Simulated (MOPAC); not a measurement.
# C6H10 (3-methylcyclopentene) at PM6-D3H4

Wanted: a structure relaxation of C6H10 (3-methylcyclopentene). 

The calculation is run with MOPAC 23.2.5.

2 further runs of the same task are left out: 2 set aside as unsound or not needed.

**Experimental background.**

CRC Handbook of Chemistry and Physics quotes, for the gas at 298.15 K: heat of formation 1.8 kcal/mol.

The results are compared with them further down.

### Step 1. The molecule

C6H10: 16 atoms, total charge 0, spin state singlet. As SMILES, `CC1C=CCC1`. All atoms were displaced at random from a relaxed shape. The run starts from this shape.

Bond lengths: C1–C2 1.526 Å, C2–C3 1.512 Å, C3–C4 1.341 Å, C4–C5 1.503 Å, C2–C6 1.527 Å, C5–C6 1.555 Å, C1–H7 1.065 Å, C1–H8 1.104 Å, C1–H9 1.094 Å, C2–H10 1.098 Å, C3–H11 1.092 Å, C4–H12 1.060 Å, C5–H13 1.089 Å, C5–H14 1.096 Å, C6–H15 1.087 Å, C6–H16 1.090 Å. Some angles: C1–C2–C3 111.3°, C1–C2–C6 114.4°, C3–C2–C6 102.8°, C2–C3–C4 112.0°, C3–C4–C5 111.6°, C4–C5–C6 102.7°, C2–C6–C5 106.0°, C1–C2–H10 107.2°, C3–C2–H10 110.2°, C6–C2–H10 110.9°.

### Step 2. A structure relaxation at PM6-D3H4

mol.mop reads:

```
PM6-D3H4 GNORM=0.02 GRADIENTS CYCLES=300 DISP EF MULLIK SINGLET THREADS=1 AUX(PRECISION=6)
3-methylcyclopentene

C -0.568157 1 -0.474482 1 1.720759 1
C 0.392217 1 0.229627 1 0.767104 1
C 1.125833 1 -0.763158 1 -0.105325 1
C 0.704048 1 -0.720827 1 -1.377549 1
C -0.360187 1 0.322282 1 -1.573890 1
C -0.285805 1 1.140085 1 -0.253575 1
H -0.079303 1 -1.167530 1 2.364151 1
H -1.336487 1 -1.027589 1 1.153339 1
H -1.103812 1 0.256660 1 2.333976 1
H 1.105552 1 0.793515 1 1.381757 1
H 1.861685 1 -1.463906 1 0.294659 1
H 1.049360 1 -1.381260 1 -2.131414 1
H -0.151620 1 0.939476 1 -2.446132 1
H -1.332064 1 -0.153567 1 -1.746555 1
H 0.312436 1 2.032944 1 -0.413709 1
H -1.278156 1 1.465855 1 0.059665 1
```

Command:

```
$ mopac mol.mop
```

mol.out:

```text
MOPAC v23.2.5
PM6-D3H4 CALCULATION RESULTS
[...]
 *  GNORM      - EXIT WHEN GRADIENT NORM DROPS BELOW 0.020
[...]
           Empirical Formula: C6 H10  =    16 atoms
      MOLECULAR POINT GROUP   :   C1
[...]
 CYCLE:     1 TIME:   0.008 TIME LEFT:  2.00D  GRAD.:    70.657 HEAT:  10.97183
[...]
 CYCLE:    57 TIME:   0.008 TIME LEFT:  2.00D  GRAD.:     0.019 HEAT:  6.570863
[...]
     SCF FIELD WAS ACHIEVED
[...]
                              SUM =          6.57086 KCAL/MOL = FINAL HEAT OF FORMATION
          TOTAL ENERGY            =       -870.75637 EV
          ELECTRONIC ENERGY       =      -3955.82461 EV
          CORE-CORE REPULSION     =       3085.06824 EV
          COSMO AREA              =        132.08 SQUARE ANGSTROMS
          COSMO VOLUME            =        123.93 CUBIC ANGSTROMS
          GRADIENT NORM           =          0.01926          =       0.00482 PER ATOM
          IONIZATION POTENTIAL    =          9.477474 EV
          HOMO LUMO ENERGIES (EV) =         -9.477  1.411
          NO. OF FILLED LEVELS    =         17
          MOLECULAR WEIGHT        =         82.1450         POINT GROUP:  C1
[...]
              NET ATOMIC CHARGES AND DIPOLE CONTRIBUTIONS
  ATOM NO.   TYPE          CHARGE      No. of ELECS.   s-Pop       p-Pop
    1          C          -0.489184        4.4892     1.09517     3.39402
    2          C          -0.020382        4.0204     1.08576     2.93462
    3          C          -0.197102        4.1971     1.12329     3.07381
    4          C          -0.149762        4.1498     1.11645     3.03332
    5          C          -0.260518        4.2605     1.09205     3.16847
    6          C          -0.286290        4.2863     1.10201     3.18428
    7          H           0.150761        0.8492     0.84924
    8          H           0.158183        0.8418     0.84182
    9          H           0.150160        0.8498     0.84984
   10          H           0.118203        0.8818     0.88180
   11          H           0.143870        0.8561     0.85613
   12          H           0.138742        0.8613     0.86126
[...]
 DIPOLE           X         Y         Z       TOTAL
 POINT-CHG.    -0.203     0.316     0.114     0.392
 HYBRID        -0.064    -0.049    -0.018     0.082
 SUM           -0.266     0.267     0.096     0.389
[...]
 * JOB ENDED NORMALLY *
[...]
```

Wall time 0.24 s (1 thread of Arm Neoverse N1, shared host).

The path in brief:

```csv
step,energy from the first frame kept (eV),largest force (eV/Å)
0,0.0000,1.3507
3,-0.1211,1.3575
6,-0.1472,0.4241
9,-0.1520,0.2636
12,-0.1546,0.1122
15,-0.1564,0.0709
18,-0.1610,0.0837
21,-0.1684,0.1259
24,-0.1777,0.1168
27,-0.1837,0.1526
30,-0.1890,0.0833
33,-0.1903,0.0354
36,-0.1907,0.0189
39,-0.1908,0.0105
42,-0.1908,0.0044
45,-0.1908,0.0009
48,-0.1908,0.0007
51,-0.1908,0.0007
54,-0.1908,0.0009
56,-0.1908,0.0003
```

After the run. Bond lengths: C1–C2 1.531 Å, C2–C3 1.518 Å, C3–C4 1.338 Å, C4–C5 1.510 Å, C2–C6 1.561 Å, C5–C6 1.552 Å, C1–H7 1.112 Å, C1–H8 1.113 Å, C1–H9 1.111 Å, C2–H10 1.117 Å, C3–H11 1.076 Å, C4–H12 1.077 Å, C5–H13 1.113 Å, C5–H14 1.112 Å, C6–H15 1.109 Å, C6–H16 1.110 Å. Some angles: C1–C2–C3 111.9°, C1–C2–C6 113.0°, C3–C2–C6 104.2°, C2–C3–C4 112.3°, C3–C4–C5 112.3°, C4–C5–C6 104.8°, C2–C6–C5 106.1°, C1–C2–H10 109.1°, C3–C2–H10 108.9°, C6–C2–H10 109.5°.

### Step 3. Results

Level: PM6-D3H4.

| quantity | value |
| --- | --- |
| total energy at the end | -31.99971 Eh |
| dipole moment | 0.39 D |
| HOMO energy | -9.48 eV |
| LUMO energy | 1.41 eV |
| HOMO–LUMO gap | 10.89 eV |
| dispersion energy | -7.81 kJ/mol |
| heat of formation | 6.6 kcal/mol |

At the final geometry: Bond lengths: C1–C2 1.531 Å, C2–C3 1.518 Å, C3–C4 1.338 Å, C4–C5 1.510 Å, C2–C6 1.561 Å, C5–C6 1.552 Å, C1–H7 1.112 Å, C1–H8 1.113 Å, C1–H9 1.111 Å, C2–H10 1.117 Å, C3–H11 1.076 Å, C4–H12 1.077 Å, C5–H13 1.113 Å, C5–H14 1.112 Å, C6–H15 1.109 Å, C6–H16 1.110 Å. Some angles: C1–C2–C3 111.9°, C1–C2–C6 113.0°, C3–C2–C6 104.2°, C2–C3–C4 112.3°, C3–C4–C5 112.3°, C4–C5–C6 104.8°, C2–C6–C5 106.1°, C1–C2–H10 109.1°, C3–C2–H10 108.9°, C6–C2–H10 109.5°. The optimisation took 56 steps and changed the energy by -0.191 eV. The measured heat of formation at 298 K is 1.8 kcal/mol (CRC Handbook of Chemistry and Physics); the method is off by +4.8 kcal/mol.
